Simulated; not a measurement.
# B₂+ (quartet): wave-function methods side by side at distance B1–B2 = 3.592 Å, cc-pVTZ, part 2 of 2

Gaussian basis; cc-pVTZ, core rule «outside noble gas», up to 2 orbitals frozen.

### Step 8. CCSDT(Q) on UHF

File in.yaml:

```yaml
crystal:
  periodic: [false, false, false]
  atoms:
    - {symbol: B, position_ang: [0.000000, 0.000000, 0.000000]}
    - {symbol: B, position_ang: [0.000000, 0.000000, 3.592000]}
basis:
  gaussian: {orbitals: cc-pVTZ}
total_charge: 1
magnetization: {spin_polarized: true, initial_magnetization: 3}
correlation: {method: ccsdt_q, electrons: outside_noble_gas}
```

Run with:

```sh
dft run in.yaml --threads 1 --pin off --events-out ev --progress --plain --max-ram 2393MiB
```

Output, cut to the lines that bear on the results:

```text
Functional definition: HF
  name "HF"
  cite "Fock, Z. Phys. 61, 126 (1930) doi:10.1007/BF01340294"
  parent pbe
[...]
651 factors; integrals over basis functions are off by at most 1.0e-7 eV
[...]
mean field -1325.23350767 eV, -48.7014331314 hartree, gradient 2.4e-6 eV, S^2 3.797525; 33 other end points of the search recorded, 0 dependent functions left out
determinant -1325.23350767 eV, -48.7014331314 hartree, with singles and doubles -1327.42934589 eV, -48.7821286975 hartree
determinant -1324.76311740 eV, -48.6841466076 hartree, with singles and doubles -1326.90638459 eV, -48.7629102242 hartree
determinant -1324.09118711 eV, -48.6594536250 hartree, with singles and doubles -1326.10490428 eV, -48.7334563662 hartree
determinant -1324.07333552 eV, -48.6587975912 hartree, with singles and doubles -1326.06224190 eV, -48.7318885527 hartree
[...]
determinant -1323.10830405 eV, -48.6233333390 hartree, with singles and doubles -1325.48216559 eV, -48.7105711415 hartree
determinant -1321.31495684 eV, -48.5574290446 hartree, with singles and doubles -1326.53036425 eV, -48.7490917317 hartree
determinant -1325.23350767 eV, -48.7014331314 hartree, with singles and doubles -1327.38440550 eV, -48.7804771687 hartree
determinant -1324.76311740 eV, -48.6841466076 hartree, with singles and doubles -1326.86095662 eV, -48.7612407771 hartree
2 core orbitals not correlated: weight in the atoms' cores, before any rotation towards them, 1.000 or more for the frozen orbitals, at most 0.000 for the correlated occupied ones
reference -1325.23350767 eV, -48.7014331314 hartree; 4, 1 occupied and 54, 57 virtual orbitals, 651 factors
second order -1.32754409 eV of doubles, -0.00000000 eV of singles
cycle   1  -1.72660902 eV  change   -4.0e-1 eV  update   8.0e-2
[...]
cycle  51  -2.19465263 eV  change   -1.9e-7 eV  update   2.6e-7
perturbative correction -0.00144243 eV, -0.0000530085 hartree
Total energy: -1327.42960273 eV, -48.7821381363 hartree
```

Wall time 47 s (1 thread of Arm Neoverse V1, shared host); peak memory 0.34 GiB.

From the report: ⟨S²⟩ of the determinant 3.798 (pure quartet: 3.75); correlation -2.1961 eV; T1 0.050; largest double amplitude 0.13.

### Step 9. CASSCF and MRCISD+Q, 5 electrons in 5 orbitals

File in.yaml:

```yaml
crystal:
  periodic: [false, false, false]
  atoms:
    - {symbol: B, position_ang: [0.000000, 0.000000, 0.000000]}
    - {symbol: B, position_ang: [0.000000, 0.000000, 3.592000]}
basis:
  gaussian: {orbitals: cc-pVTZ}
total_charge: 1
magnetization: {spin_polarized: false, initial_magnetization: 3}
correlation: {method: fic_mrcisd_q, electrons: outside_noble_gas, active_space: {window: {electrons: 5, orbitals: 5}}}
```

Same command.

Output, cut to the lines that bear on the results:

```text
Functional definition: HF
  name "HF"
  cite "Fock, Z. Phys. 61, 126 (1930) doi:10.1007/BF01340294"
  parent pbe
[...]
350 factors; integrals over basis functions are off by at most 1.1e-3 eV
[...]
mean field -1325.20150317 eV, -48.7002569877 hartree, gradient 1.5e-6 eV, S^2 3.750000; 19 other end points of the search recorded, 0 dependent functions left out
reference -1323.65218121 eV, -48.6433204558 hartree; 6, 3 occupied and 54, 57 virtual orbitals, 350 factors
state -1325.82847252 eV, -48.7232976864 hartree
contracted CI cycle   1: correlation 0.00000000 eV, 0.0000000000 hartree, residual 7.44e0 eV
contracted CI cycle   2: correlation -1.26093305 eV, -0.0463384349 hartree, residual 3.01e0 eV
contracted CI cycle   3: correlation -1.46100448 eV, -0.0536909245 hartree, residual 1.22e0 eV
contracted CI cycle   4: correlation -1.49105082 eV, -0.0547951069 hartree, residual 4.45e-1 eV
contracted CI cycle   5: correlation -1.49525108 eV, -0.0549494638 hartree, residual 1.46e-1 eV
contracted CI cycle   6: correlation -1.49600657 eV, -0.0549772275 hartree, residual 9.19e-2 eV
contracted CI cycle   7: correlation -1.49627441 eV, -0.0549870703 hartree, residual 5.23e-2 eV
contracted CI cycle   8: correlation -1.49634473 eV, -0.0549896546 hartree, residual 2.07e-2 eV
contracted CI cycle   9: correlation -1.49635563 eV, -0.0549900550 hartree, residual 7.55e-3 eV
contracted CI cycle  10: correlation -1.49635708 eV, -0.0549901084 hartree, residual 3.04e-3 eV
contracted CI cycle  11: correlation -1.49635739 eV, -0.0549901196 hartree, residual 1.73e-3 eV
contracted CI cycle  12: correlation -1.49635749 eV, -0.0549901234 hartree, residual 9.14e-4 eV
state -1325.82847252 eV, -48.7232976864 hartree; corrected -1327.44377820 eV, -48.7826590753 hartree
Total energy: -1327.44377820 eV, -48.7826590753 hartree
```

Wall time 6.5 s (1 thread of Arm Neoverse V1, shared host).

From the report: 12 determinants; active occupations 1.91, 1.00, 1.00, 1.00, 0.09.

### Step 10. CASSCF and NEVPT2, 5 electrons in 5 orbitals

Edit in.yaml of step 9 so:

```diff
@@ -9,2 +9,2 @@
 magnetization: {spin_polarized: false, initial_magnetization: 3}
-correlation: {method: fic_mrcisd_q, electrons: outside_noble_gas, active_space: {window: {electrons: 5, orbitals: 5}}}
+correlation: {method: sc_nevpt2, electrons: outside_noble_gas, active_space: {window: {electrons: 5, orbitals: 5}}}
```

Same command.

Output, cut to the lines that bear on the results:

```text
Functional definition: HF
  name "HF"
  cite "Fock, Z. Phys. 61, 126 (1930) doi:10.1007/BF01340294"
  parent pbe
[...]
350 factors; integrals over basis functions are off by at most 1.1e-3 eV
[...]
mean field -1325.20150317 eV, -48.7002569877 hartree, gradient 1.5e-6 eV, S^2 3.750000; 19 other end points of the search recorded, 0 dependent functions left out
reference -1323.65218121 eV, -48.6433204558 hartree; 6, 3 occupied and 54, 57 virtual orbitals, 350 factors
state -1325.82847252 eV, -48.7232976864 hartree
state -1325.82847252 eV, -48.7232976864 hartree; corrected -1326.57076984 eV, -48.7505766098 hartree
Total energy: -1326.57076984 eV, -48.7505766098 hartree
```

Wall time 6 s (1 thread of Arm Neoverse V1, shared host).

From the report: 12 determinants; active occupations 1.91, 1.00, 1.00, 1.00, 0.09.

### Step 11. Full CI

Edit in.yaml of step 10 so:

```diff
@@ -9,2 +9,2 @@
 magnetization: {spin_polarized: false, initial_magnetization: 3}
-correlation: {method: sc_nevpt2, electrons: outside_noble_gas, active_space: {window: {electrons: 5, orbitals: 5}}}
+correlation: {method: fci, electrons: outside_noble_gas}
```

Same command.

Output, cut to the lines that bear on the results:

```text
Functional definition: HF
  name "HF"
  cite "Fock, Z. Phys. 61, 126 (1930) doi:10.1007/BF01340294"
  parent pbe
[...]
651 factors; integrals over basis functions are off by at most 1.0e-7 eV
[...]
mean field -1325.20151270 eV, -48.7002573378 hartree, gradient 3.2e-6 eV, S^2 3.750000; 19 other end points of the search recorded, 0 dependent functions left out
[...]
determinant -1323.65219422 eV, -48.6433209337 hartree, with singles and doubles -1326.07589384 eV, -48.7323902519 hartree
determinant -1323.54259470 eV, -48.6392932257 hartree, with singles and doubles -1326.05700017 eV, -48.7316959224 hartree
determinant -1323.02733290 eV, -48.6203577039 hartree, with singles and doubles -1325.58449874 eV, -48.7143318151 hartree
determinant -1322.89253613 eV, -48.6154040139 hartree, with singles and doubles -1325.42542842 eV, -48.7084860888 hartree
determinant -1321.21995445 eV, -48.5539377708 hartree, with singles and doubles -1326.42538170 eV, -48.7452336942 hartree
determinant -1323.65219422 eV, -48.6433209337 hartree, with singles and doubles -1326.08408155 eV, -48.7326911449 hartree
determinant -1323.54259470 eV, -48.6392932257 hartree, with singles and doubles -1326.06650695 eV, -48.7320452903 hartree
determinant -1321.21995445 eV, -48.5539377708 hartree, with singles and doubles -1326.63624929 eV, -48.7529829349 hartree
2 core orbitals not correlated: weight in the atoms' cores, before any rotation towards them, 1.000 or more for the frozen orbitals, at most 0.000 for the correlated occupied ones
reference -1323.65219422 eV, -48.6433209337 hartree; 4, 1 occupied and 54, 57 virtual orbitals, 651 factors
state -1327.44589950 eV, -48.7827370316 hartree
2 core orbitals not correlated: weight in the atoms' cores, before any rotation towards them, 1.000 or more for the frozen orbitals, at most 0.000 for the correlated occupied ones
state -1327.44660861 eV, -48.7827630910 hartree
Total energy: -1327.44660861 eV, -48.7827630910 hartree
```

It took 13 min on 1 thread of Arm Neoverse V1, shared host; peak memory 0.82 GiB.

From the report: 3,075,870 determinants, symmetry B2g.

### Step 12. How many determinants matter

Natural occupations of the FCI state about the gap (report; correlated orbitals 1 to 10): 1.513, 1.326, 0.911, 0.667, 0.371, 0.117, 0.028, 0.027, 0.008, 0.006. The count of effectively unpaired electrons, Σ n²(2 − n)², is 3.54; a single determinant of this spin has 3.

### Step 13. The ladder

The yardstick is full CI for this spin, exact in this basis with these frozen cores. Rows without a time are mean-field rows or come out of runs for another level: lower rungs of the coupled-cluster runs, CASSCF and MRCISD of the multireference runs, or the Hartree-Fock search. The times of RCCSD(T), UCCSD(T) include forces.

Differences are taken before rounding.

```csv
method,energy from the lowest ROHF (kJ/mol),from FCI (kJ/mol),time
ROHF,0.0,+216.6,
UHF,-3.1,+213.5,
RMP2,-133.4,+83.2,
UMP2,-131.2,+85.4,
CISD,-205.1,+11.5,3.1 s
RCCSD,-210.6,+6.1,
UCCSD,-210.6,+6.0,
RCCSD(T),-213.3,+3.3,9 s
UCCSD(T),-213.4,+3.2,11 s
BCCD(T),-213.3,+3.3,6.5 s
RCCSDT,-214.8,+1.8,
UCCSDT,-214.8,+1.8,
RCCSDT(Q),-214.9,+1.7,46 s
UCCSDT(Q),-215.0,+1.6,47 s
FCI,-216.6,0,13 min
```

Among the levels timed on like hardware and quicker than the yardstick, those that no quicker one beats, quickest first: CISD (3.1 s, +11.5 kJ/mol); BCCD(T) (6.5 s, +3.3 kJ/mol); RCCSD(T) (9 s, +3.3 kJ/mol); UCCSD(T) (11 s, +3.2 kJ/mol); RCCSDT(Q) (46 s, +1.7 kJ/mol); UCCSDT(Q) (47 s, +1.6 kJ/mol).

Left out of the table: CASSCF pair, NEVPT2 pair, MRCISD pair, MRCISD+Q pair (the active space lost an orbital or holds another state than full CI finds).

### Step 14. Outcome

What follows sums up all 2 parts.

| quantity | value |
| --- | --- |
| FCI from the ROHF energy | -2.2451 eV |
| RMP2 from FCI | +83.2 kJ/mol |
| UMP2 from FCI | +85.4 kJ/mol |
| RCCSD from FCI | +6.1 kJ/mol |
| RCCSD(T) from FCI | +3.3 kJ/mol |
| UCCSD(T) from FCI | +3.2 kJ/mol |
| RCCSDT(Q) from FCI | +1.7 kJ/mol |
| UCCSDT(Q) from FCI | +1.6 kJ/mol |
| levels within 1 kcal/mol (43 meV) | RCCSD(T), UCCSD(T), BCCD(T), RCCSDT, UCCSDT, RCCSDT(Q), UCCSDT(Q) |
| T1 diagnostic | 0.044 |
| effectively unpaired electrons | 3.54 |

**Reading.** RCCSD(T) lands +3.3 kJ/mol from the yardstick (1.5 % of the correlation energy). The occupations show static correlation (3.54 effectively unpaired electrons where one determinant has 3). These misses are within one basis, not against nature; the frozen cores of restricted and unrestricted runs differ, which can shift their rows.

Levels on UHF freeze UHF's core orbitals, full CI those of ROHF, so the U rows can settle a little off it for that reason alone.

With open shells the CI space here admits some higher excitations, so it is larger than plain CISD.

UCCSDT(Q) reaches 1.6 kJ/mol from the reference in 47 s, where FCI took 13 min; the quickest level in the cost chart, CISD, takes 3.1 s and misses by 11.5 kJ/mol.
